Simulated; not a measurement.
# C5H12S: a spread of methods and bases, part 2 of 2

Gaussian basis; the settings change from run to run. Earlier steps stand in the parts before.

## Step 8: PBEsol/ANO-RCC-VTZP

This run has coordinates scaled by 1.05, a grid of angular degree 23, D3(BJ) with three-body dispersion.

in.yaml reads:

```yaml
crystal:
  periodic: [false, false, false]
  atoms:
    - {symbol: C, position_ang: [-1.654107, 2.222001, 0.244497]}
    - {symbol: C, position_ang: [-0.721469, 1.054934, 0.806497]}
    - {symbol: C, position_ang: [0.682489, 0.999338, 0.054557]}
    - {symbol: S, position_ang: [1.904759, -0.287903, 0.716243]}
    - {symbol: C, position_ang: [1.007391, -1.919167, 0.352691]}
    - {symbol: C, position_ang: [0.742103, -2.206679, -1.189357]}
    - {symbol: H, position_ang: [-1.158146, 3.249027, 0.377032]}
    - {symbol: H, position_ang: [-1.866900, 2.082355, -0.875240]}
    - {symbol: H, position_ang: [-2.662640, 2.248561, 0.789739]}
    - {symbol: H, position_ang: [-0.535939, 1.196516, 1.931172]}
    - {symbol: H, position_ang: [-1.261124, 0.046674, 0.692033]}
    - {symbol: H, position_ang: [0.535622, 0.849322, -1.074845]}
    - {symbol: H, position_ang: [1.238613, 1.996850, 0.179862]}
    - {symbol: H, position_ang: [0.032960, -1.964252, 0.956906]}
    - {symbol: H, position_ang: [1.705118, -2.714915, 0.796708]}
    - {symbol: H, position_ang: [0.022612, -1.438121, -1.644034]}
    - {symbol: H, position_ang: [0.268463, -3.243603, -1.328643]}
    - {symbol: H, position_ang: [1.720184, -2.170948, -1.785820]}
basis:
  gaussian: {orbitals: ANO-RCC-VTZP, final_grid: {core_spheres: 8, valence_spheres: 7, degree: 23}}
hamiltonian: {xc: {name: PBEsol}, dispersion: d3bjatm}
output: {forces: true}
```

On the command line:

```console
> dft run in.yaml --threads 2 --pin off --events-out ev --progress --plain --max-ram 32768MiB --backend cuda --devices 0, --max-vram 18GiB
```

What it wrote, shortened:

```text
Functional definition: PBEsol
  name "PBEsol"
  cite "Perdew et al., Phys. Rev. Lett. 100, 136406 (2008) doi:10.1103/PhysRevLett.100.136406"
  cite "Perdew, Burke & Ernzerhof, Phys. Rev. Lett. 77, 3865 (1996) doi:10.1103/PhysRevLett.77.3865"
  parent pbesol
[...]
2103 factors; their error is unknown
[...]
mean field -16196.59303389 eV, -595.2138155505 hartree, gradient 3.3e-5 eV, S^2 0.000000; 0 other end points of the search recorded, 0 dependent functions left out
[...]
reference -16196.59312185 eV, -595.2138187828 hartree; 29, 29 occupied and 323, 323 virtual orbitals, 2103 factors
Total energy: -16196.75429947 eV, -595.2197419513 hartree
Relativity: scalar
Atom 0 at    -1.654107     2.222001     0.244497 Å, force     0.212722    -0.163423     0.031167 eV/Å
Atom 1 at    -0.721469     1.054934     0.806497 Å, force     0.140226     0.121697    -0.166840 eV/Å
[...]
Atom 8 at    -2.662640     2.248561     0.789739 Å, force     1.162804    -0.081066    -0.582876 eV/Å
Atom 9 at    -0.535939     1.196516     1.931172 Å, force    -0.172443    -0.118871    -1.285364 eV/Å
Atom 10 at    -1.261124     0.046674     0.692033 Å, force     0.615040     1.121770     0.083426 eV/Å
Atom 11 at     0.535622     0.849322    -1.074845 Å, force     0.150613     0.070285     1.273835 eV/Å
Atom 12 at     1.238613     1.996850     0.179862 Å, force    -0.578070    -1.148062    -0.075883 eV/Å
Atom 13 at     0.032960    -1.964252     0.956906 Å, force     1.074091     0.139544    -0.695001 eV/Å
Atom 14 at     1.705118    -2.714915     0.796708 Å, force    -0.716045     0.953568    -0.516432 eV/Å
Atom 15 at     0.022612    -1.438121    -1.644034 Å, force     0.808267    -0.827886     0.558272 eV/Å
Atom 16 at     0.268463    -3.243603    -1.328643 Å, force     0.533265     1.151007     0.216098 eV/Å
Atom 17 at     1.720184    -2.170948    -1.785820 Å, force    -1.082760    -0.026398     0.718487 eV/Å
Dipole moment:    -0.330070    -0.049560    -0.141261 e Å
```

Wall time 10 s (1 × H100 (card shared with other runs) with 2 threads of AMD EPYC 7R13, shared host); peak host memory 1.1 GiB.

Largest force 1.688 eV/Å, dipole 1.74 D.

## Step 9: revPBE0/def2-mTZVP

Set apart from the defaults: a point charge of 2.00 e beside it, high accuracy.

in.yaml reads:

```yaml
crystal:
  periodic: [false, false, false]
  atoms:
    - {symbol: C, position_ang: [-1.575340, 2.116191, 0.232855]}
    - {symbol: C, position_ang: [-0.687113, 1.004700, 0.768093]}
    - {symbol: C, position_ang: [0.649990, 0.951750, 0.051959]}
    - {symbol: S, position_ang: [1.814056, -0.274193, 0.682136]}
    - {symbol: C, position_ang: [0.959420, -1.827778, 0.335896]}
    - {symbol: C, position_ang: [0.706765, -2.101599, -1.132721]}
    - {symbol: H, position_ang: [-1.102997, 3.094312, 0.359078]}
    - {symbol: H, position_ang: [-1.778000, 1.983195, -0.833561]}
    - {symbol: H, position_ang: [-2.535847, 2.141487, 0.752133]}
    - {symbol: H, position_ang: [-0.510418, 1.139539, 1.839212]}
    - {symbol: H, position_ang: [-1.201070, 0.044451, 0.659079]}
    - {symbol: H, position_ang: [0.510116, 0.808878, -1.023662]}
    - {symbol: H, position_ang: [1.179631, 1.901762, 0.171297]}
    - {symbol: H, position_ang: [0.031390, -1.870717, 0.911339]}
    - {symbol: H, position_ang: [1.623922, -2.585633, 0.758770]}
    - {symbol: H, position_ang: [0.021536, -1.369639, -1.565747]}
    - {symbol: H, position_ang: [0.255679, -3.089146, -1.265375]}
    - {symbol: H, position_ang: [1.638270, -2.067570, -1.700781]}
basis:
  gaussian: {orbitals: def2-mTZVP, point_charges: [{charge: 2.00, position_ang: [4.545, -0.341, -0.617]}]}
hamiltonian: {xc: {name: revPBE0}}
accuracy: high
output: {forces: true}
```

On the command line:

```console
> dft run in.yaml --threads 2 --pin off --events-out ev --progress --plain --max-ram 32768MiB --backend cpu
```

What it wrote, shortened:

```text
Functional definition: revPBE0
  name "revPBE0"
  cite "Zhang & Yang, Phys. Rev. Lett. 80, 890 (1998) doi:10.1103/PhysRevLett.80.890"
  cite "Adamo & Barone, J. Chem. Phys. 110, 6158 (1999) doi:10.1063/1.478522"
  cite "Perdew, Burke & Ernzerhof, Phys. Rev. Lett. 77, 3865 (1996) doi:10.1103/PhysRevLett.77.3865"
[...]
3392 factors; integrals over basis functions are off by at most 2.6e-8 eV
[...]
mean field -16217.12249039 eV, -595.9682591613 hartree, gradient 5.9e-8 eV, S^2 0.000000; 0 other end points of the search recorded, 0 dependent functions left out
[...]
reference -16217.12249472 eV, -595.9682593204 hartree; 29, 29 occupied and 124, 124 virtual orbitals, 3392 factors
Total energy: -16217.12249472 eV, -595.9682593204 hartree
Atom 0 at    -1.575340     2.116191     0.232855 Å, force     0.131592     0.193506    -0.266669 eV/Å
[...]
Atom 8 at    -2.535847     2.141487     0.752133 Å, force     0.097575    -0.089975     0.021303 eV/Å
Atom 9 at    -0.510418     1.139539     1.839212 Å, force    -0.021143     0.002524     0.013882 eV/Å
Atom 10 at    -1.201070     0.044451     0.659079 Å, force    -0.025345     0.038478     0.007173 eV/Å
Atom 11 at     0.510116     0.808878    -1.023662 Å, force     0.033592    -0.001450     0.046605 eV/Å
Atom 12 at     1.179631     1.901762     0.171297 Å, force    -0.075756     0.063623     0.064412 eV/Å
Atom 13 at     0.031390    -1.870717     0.911339 Å, force     0.180409     0.248088     0.088864 eV/Å
Atom 14 at     1.623922    -2.585633     0.758770 Å, force    -0.125265    -0.092699     0.107053 eV/Å
Atom 15 at     0.021536    -1.369639    -1.565747 Å, force     0.018004    -0.108844    -0.066181 eV/Å
Atom 16 at     0.255679    -3.089146    -1.265375 Å, force     0.077970     0.053118     0.004899 eV/Å
Atom 17 at     1.638270    -2.067570    -1.700781 Å, force     0.146309    -0.072816    -0.158299 eV/Å
Dipole moment:    -1.681545     0.009221    -0.020811 e Å
```

Run time: 16 s. Hardware: 2 threads of AMD EPYC 7R13, shared host; peak memory 0.84 GiB.

Largest force 2.835 eV/Å, dipole 8.08 D.

## Step 10: PBE/6-31G*

This run has atoms shaken by 0.08 Å, finite nuclei, D3(BJ) dispersion.

in.yaml reads:

```yaml
crystal:
  periodic: [false, false, false]
  atoms:
    - {symbol: C, position_ang: [-1.689688, 2.094583, 0.184906]}
    - {symbol: C, position_ang: [-0.755874, 1.119663, 0.871395]}
    - {symbol: C, position_ang: [0.674248, 0.931972, 0.004840]}
    - {symbol: S, position_ang: [1.854743, -0.179813, 0.634601]}
    - {symbol: C, position_ang: [1.016360, -1.808295, 0.243820]}
    - {symbol: C, position_ang: [0.653163, -2.165480, -1.200151]}
    - {symbol: H, position_ang: [-1.056999, 2.967462, 0.442323]}
    - {symbol: H, position_ang: [-1.801617, 2.073245, -0.897837]}
    - {symbol: H, position_ang: [-2.629342, 2.138424, 0.819588]}
    - {symbol: H, position_ang: [-0.612560, 1.051343, 1.762754]}
    - {symbol: H, position_ang: [-1.411305, 0.134910, 0.575370]}
    - {symbol: H, position_ang: [0.475125, 0.965878, -1.045760]}
    - {symbol: H, position_ang: [1.243411, 2.059687, 0.164757]}
    - {symbol: H, position_ang: [0.009831, -1.911714, 0.768656]}
    - {symbol: H, position_ang: [1.553256, -2.529029, 0.760349]}
    - {symbol: H, position_ang: [-0.018907, -1.545312, -1.627652]}
    - {symbol: H, position_ang: [0.340075, -3.240492, -1.244214]}
    - {symbol: H, position_ang: [1.602052, -2.011291, -1.640510]}
basis:
  gaussian: {orbitals: "6-31G*", nuclear_model: gaussian}
hamiltonian: {xc: {name: PBE}, dispersion: d3bj}
output: {forces: true}
```

Launched as before.

What it wrote, shortened:

```text
Functional definition: PBE
  name "PBE"
  cite "Perdew, Burke & Ernzerhof, Phys. Rev. Lett. 77, 3865 (1996) doi:10.1103/PhysRevLett.77.3865"
  parent pbe
[...]
1581 factors; their error is unknown
[...]
mean field -16200.38505647 eV, -595.3531698099 hartree, gradient 5.4e-5 eV, S^2 0.000000; 0 other end points of the search recorded, 0 dependent functions left out
[...]
reference -16200.38508584 eV, -595.3531708891 hartree; 29, 29 occupied and 89, 89 virtual orbitals, 1581 factors
Total energy: -16200.80097305 eV, -595.3684544621 hartree
Atom 0 at    -1.689688     2.094583     0.184906 Å, force     1.119243     2.080622     3.079893 eV/Å
Atom 1 at    -0.755874     1.119663     0.871395 Å, force    -2.020901    -4.723758   -15.258977 eV/Å
Atom 2 at     0.674248     0.931972     0.004840 Å, force    -1.193323     5.121861     2.819489 eV/Å
[...]
Atom 8 at    -2.629342     2.138424     0.819588 Å, force     0.493215     0.190986    -1.113230 eV/Å
Atom 9 at    -0.612560     1.051343     1.762754 Å, force     1.669555     0.147570    11.395694 eV/Å
Atom 10 at    -1.411305     0.134910     0.575370 Å, force     1.846582     0.910159     1.048766 eV/Å
Atom 11 at     0.475125     0.965878    -1.045760 Å, force    -0.230450    -0.553872    -1.153089 eV/Å
Atom 12 at     1.243411     2.059687     0.164757 Å, force    -1.260734    -2.601234    -0.338483 eV/Å
Atom 13 at     0.009831    -1.911714     0.768656 Å, force     0.787220     0.818795     0.187716 eV/Å
Atom 14 at     1.553256    -2.529029     0.760349 Å, force     1.864165    -1.795239     0.724302 eV/Å
Atom 15 at    -0.018907    -1.545312    -1.627652 Å, force    -2.722205     2.285542    -1.435688 eV/Å
Atom 16 at     0.340075    -3.240492    -1.244214 Å, force     0.136921     0.617453    -0.135567 eV/Å
Atom 17 at     1.602052    -2.011291    -1.640510 Å, force     1.252363    -0.271515    -1.785484 eV/Å
Dipole moment:    -0.315514    -0.060722    -0.121879 e Å
```

Wall time 2.5 s (2 threads of AMD EPYC 7R13, shared host).

Largest force 16.101 eV/Å, dipole 1.65 D.

## Step 11: All runs side by side

| level | charge | multiplicity | geometry | functions | energy (eV) | time |
| --- | --- | --- | --- | --- | --- | --- |
| r2SCANh/aug-cc-pVDZ | 0 | 1 | shaken | 250 | -16193.466 | 17 s |
| PBE/aug-cc-pVTZ | 0 | 1 | relaxed, point charge | 556 | -16210.806 | 21 s |
| wB97/pcseg-2 | 0 | 1 | shaken | 352 | -16212.991 | 11 s |
| PBE-QIDH/def2-mTZVPP | 0 | 1 | relaxed | 182 | -16203.482 | 14 s |
| RPBE/pcseg-2 | 0 | 1 | relaxed | 352 | -16219.984 | 8.5 s |
| r2SCAN50/def2-mTZVPP | 0 | 1 | relaxed | 182 | -16213.442 | 30 s |
| PBEsol/ANO-RCC-VTZP | 0 | 1 | scaled | 352 | -16196.754 | 10 s |
| revPBE0/def2-mTZVP | 0 | 1 | relaxed, point charge | 153 | -16217.122 | 16 s |
| PBE/6-31G* | 0 | 1 | shaken | 118 | -16200.801 | 2.5 s |

## Step 12: Summary of results

This closing draws on all 2 parts.

| quantity | value |
| --- | --- |
| runs | 9 |
| quickest | PBE/6-31G*, 2.5 s |
| slowest | r2SCAN50/def2-mTZVPP, 30 s |
| spread of total energies, same state and geometry | 16.5 eV |
| dipole, same state and geometry | 1.81 to 1.82 D |

What this shows: Run time spans a factor of 12, from PBE/6-31G* to r2SCAN50/def2-mTZVPP. The jobs differ in tasks and options as well as level. Total energies at one charge and spin differ by 17 eV between levels, so only differences within one level mean anything. At the PBE0-D4/def2-TZVP geometry and in the same state, runs without warnings or point charges leave forces up to 0.33 eV/Å (PBE-QIDH/def2-mTZVPP), against 16.1 eV/Å where the atoms were moved.
